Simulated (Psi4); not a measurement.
**C5H6 (2-methyl-1-buten-3-yne): B3LYP/def2-SVP**

Aim: the vertical ionisation energy of C5H6 (2-methyl-1-buten-3-yne) at B3LYP/def2-SVP, from 2 runs. 

Program for the calculation: Psi4 1.11.

**Experimental background.**

NIST CCCBDB quotes, for the gas: dipole moment 0.51 D.

How close the calculation comes is told below.

### Step 1. The system as given

C5H6: 11 atoms, total charge 0, spin state singlet. As SMILES, `C#CC(=C)C`. The coordinates come from a PBE0-D4/def2-TZVP relaxation.

Bond lengths: C1–C2 1.203 Å, C2–C3 1.426 Å, C3–C4 1.335 Å, C3–C5 1.500 Å, C1–H6 1.064 Å, C4–H7 1.084 Å, C4–H8 1.082 Å, C5–H9 1.093 Å, C5–H10 1.093 Å, C5–H11 1.090 Å. Some angles: C1–C2–C3 177.6°, C2–C3–C4 120.8°, C2–C3–C5 116.1°, C4–C3–C5 123.1°, C2–C1–H6 179.2°, C3–C4–H7 120.7°, C3–C4–H8 121.4°, C3–C5–H9 110.6°, C3–C5–H10 110.6°, C3–C5–H11 110.8°.

### Step 2. The energy at B3LYP/def2-SVP

c5h6.xyz reads:

```xyz
11
C5H6
C     -1.345100     1.765600     1.023600
C     -0.786700     0.836000     0.502900
C     -0.073000    -0.237900    -0.105500
C     -0.718400    -1.309500    -0.570900
C      1.416500    -0.080200    -0.182900
H     -1.852900     2.580700     1.482100
H     -0.174900    -2.125300    -1.033200
H     -1.795300    -1.393800    -0.500600
H      1.842600     0.040200     0.816500
H      1.678700     0.815000    -0.752400
H      1.874100    -0.947800    -0.659100
```

job.py reads:

```python
import psi4

psi4.set_memory(1600000000)
psi4.set_num_threads(1)
psi4.set_output_file('c5h6.out', False)

with open('c5h6.xyz') as f:
    atoms = ''.join(f.readlines()[2:])
m = psi4.geometry('0 1\n' + atoms + 'symmetry c1')

psi4.set_options({
    'basis': 'def2-SVP',
    'puream': True,
    'e_convergence': 1e-09,
    'd_convergence': 1e-08,
    'scf_type': 'pk',
    'dft_radial_points': 99,
    'dft_spherical_points': 590,
})

e, wfn = psi4.energy('b3lyp', return_wfn=True)
psi4.oeprop(wfn, 'MULLIKEN_CHARGES', 'QUADRUPOLE', 'MAYER_INDICES')
print(f'total energy {e:.8f} hartree = {e * 27.211386:.5f} eV')
```

Run with:

```
$ python job.py
```

c5h6.out:

```text
[...]
  Running in c1 symmetry.
[...]
  Nuclear repulsion =  143.477209785200586
[...]
  Multiplicity = 1
[...]
  Nalpha       = 18
  Nbeta        = 18
[...]
    Number of basis functions: 100
[...]
   @RKS iter   1:  -193.53413186282194   -3.45378e-01   7.92740e-03 DIIS/ADIIS
[...]
   @RKS iter  12:  -193.91340999487753   -1.59162e-12   2.54408e-09 DIIS
[...]
    Orbital Energies [Eh]
    ---------------------
    Doubly Occupied:
       1A    -10.215679     2A    -10.190926     3A    -10.189969
       4A    -10.188436     5A    -10.184991     6A     -0.819308
       7A     -0.730907     8A     -0.691151     9A     -0.602743
      10A     -0.518771    11A     -0.483811    12A     -0.446651
      13A     -0.426897    14A     -0.391294    15A     -0.373859
      16A     -0.323668    17A     -0.280920    18A     -0.245124
[...]
  @RKS Final Energy:  -193.91340999487753
   => Energetics <=
    Nuclear Repulsion Energy =            143.4772097852005857
    One-Electron Energy =                -543.1393636220100234
    Two-Electron Energy =                 229.4259044446344546
    DFT Exchange-Correlation Energy =     -23.6771606027025143
    Empirical Dispersion Energy =           0.0000000000000000
    VV10 Nonlocal Energy =                  0.0000000000000000
    Total Energy =                       -193.9134099948775258
[...]
 Multipole Moments:
 ------------------------------------------------------------------------------------
     Multipole            Electronic (a.u.)      Nuclear  (a.u.)        Total (a.u.)
 ------------------------------------------------------------------------------------
 L = 1.  Multiply by 2.5417464519 to convert [e a0] to [Debye]
 Dipole X            :         -2.7005349            2.8788299            0.1782950
 Dipole Y            :          1.8223393           -1.8734358           -0.0510965
 Dipole Z            :          1.1883708           -1.2326114           -0.0442406
 Magnitude           :                                                    0.1906756
 L = 2.  Multiply by 1.3450342976 to convert [e a0^2] to [Debye ang]
 Quadrupole XX       :       -180.8338548          159.4989200          -21.3349348
 Quadrupole XY       :         50.3533570          -51.4728238           -1.1194668
[...]
  Mulliken Charges: (a.u.)
   Center  Symbol    Alpha    Beta     Spin     Total
       1     C     3.21230  3.21230  0.00000 -0.42459
       2     C     2.80816  2.80816  0.00000  0.38367
       3     C     3.08899  3.08899  0.00000 -0.17798
       4     C     2.99185  2.99185  0.00000  0.01629
       5     C     2.94355  2.94355  0.00000  0.11291
       6     H     0.49818  0.49818  0.00000  0.00363
       7     H     0.49468  0.49468  0.00000  0.01064
       8     H     0.49122  0.49122  0.00000  0.01757
       9     H     0.48645  0.48645  0.00000  0.02710
      10     H     0.48643  0.48643  0.00000  0.02715
      11     H     0.49820  0.49820  0.00000  0.00360
[...]
```

The script printed:

```text
total energy -193.91340999 hartree = -5276.65265 eV
```

Wall time 17 s (1 thread of AMD EPYC 9R45 (Zen 5), shared host); peak memory 0.78 GiB.

### Step 3. The doublet cation, same level

job.dat reads:

```
memory 1600 mb

molecule {
  1 2
  C     -1.345100     1.765600     1.023600
  C     -0.786700     0.836000     0.502900
  C     -0.073000    -0.237900    -0.105500
  C     -0.718400    -1.309500    -0.570900
  C      1.416500    -0.080200    -0.182900
  H     -1.852900     2.580700     1.482100
  H     -0.174900    -2.125300    -1.033200
  H     -1.795300    -1.393800    -0.500600
  H      1.842600     0.040200     0.816500
  H      1.678700     0.815000    -0.752400
  H      1.874100    -0.947800    -0.659100
  symmetry c1
  no_reorient
  no_com
}

set reference uks
set puream true
set e_convergence 1e-09
set d_convergence 1e-08
set scf_type pk
set dft_radial_points 99
set dft_spherical_points 590
set maxiter 200

e_tot, wfn = energy('b3lyp/def2-SVP', return_wfn=True)
oeprop(wfn, 'QUADRUPOLE', 'MAYER_INDICES', 'DIPOLE')
```

Run with:

```
$ psi4 job.dat job.out -n 1
```

job.out:

```text
[...]
  Running in c1 symmetry.
[...]
  Nuclear repulsion =  143.477209785200586
[...]
  Multiplicity = 2
[...]
  Nalpha       = 18
  Nbeta        = 17
[...]
    Number of basis functions: 100
[...]
   @UKS iter   1:  -193.35943958903533   -1.70686e-01   6.23946e-03 DIIS/ADIIS
[...]
   @UKS iter  16:  -193.58261408123181   -1.47793e-12   7.37914e-09 DIIS
[...]
   @S^2 Observed:                7.636082639E-01
[...]
    Orbital Energies [Eh]
    ---------------------
    Alpha Occupied:
       1A    -10.480040     2A    -10.463461     3A    -10.453565
       4A    -10.440000     5A    -10.386929     6A     -1.073967
       7A     -0.992302     8A     -0.915805     9A     -0.841961
      10A     -0.752418    11A     -0.723745    12A     -0.682489
      13A     -0.641868    14A     -0.605810    15A     -0.588102
      16A     -0.565928    17A     -0.523927    18A     -0.512384
    Alpha Virtual:
      19A     -0.282127    20A     -0.186018    21A     -0.133369
      22A     -0.101484    23A     -0.085416    24A     -0.072811
      25A     -0.063296    26A     -0.017913    27A     -0.014768
[...]
  @UKS Final Energy:  -193.58261408123181
   => Energetics <=
    Nuclear Repulsion Energy =            143.4772097852005857
    One-Electron Energy =                -534.6161309434638724
    Two-Electron Energy =                 220.9822361703505464
    DFT Exchange-Correlation Energy =     -23.4259290933190343
    Empirical Dispersion Energy =           0.0000000000000000
    VV10 Nonlocal Energy =                  0.0000000000000000
    Total Energy =                       -193.5826140812318101
[...]
 Multipole Moments:
 ------------------------------------------------------------------------------------
     Multipole            Electronic (a.u.)      Nuclear  (a.u.)        Total (a.u.)
 ------------------------------------------------------------------------------------
 L = 1.  Multiply by 2.5417464519 to convert [e a0] to [Debye]
 Dipole X            :         13.2937629          -14.1122857           -0.8185228
 Dipole Y            :         -8.8871424            9.0952518            0.2081094
 Dipole Z            :         -6.1445248            6.3428657            0.1983410
 Magnitude           :                                                    0.8675415
 L = 2.  Multiply by 1.3450342976 to convert [e a0^2] to [Debye ang]
 Quadrupole XX       :       -178.6828305          164.8008352          -13.8819953
 Quadrupole XY       :         51.8019381          -54.8884207           -3.0864826
[...]
```

Run time: 34 s. Hardware: 1 thread of AMD EPYC 9R45 (Zen 5), shared host; peak memory 0.78 GiB.

### Step 4. What came out

At B3LYP/def2-SVP:

```
                                          quantity          value
                        singlet C5H6: total energy  -193.91341 Eh
                       singlet C5H6: dipole moment         0.48 D
                         singlet C5H6: HOMO energy       -6.67 eV
                         singlet C5H6: LUMO energy       -0.72 eV
                       singlet C5H6: HOMO–LUMO gap        5.95 eV
                      doublet cation: total energy  -193.58261 Eh
doublet cation: HOMO energy (highest over α and β)      -13.94 eV
 doublet cation: LUMO energy (lowest over α and β)      -11.33 eV
                              doublet cation: ⟨S²⟩          0.764
vertical ionisation energy (to the doublet cation)       9.001 eV
```

What this shows: Removing an electron at fixed nuclei costs 9.00 eV (869 kJ/mol). The negative HOMO energy of the first species, 6.67 eV, lies 2.33 eV below that difference. At B3LYP/def2-SVP: Experiment gives 0.51 D for the dipole moment (NIST CCCBDB), so the computed value is 0.03 D (5 %) too low.
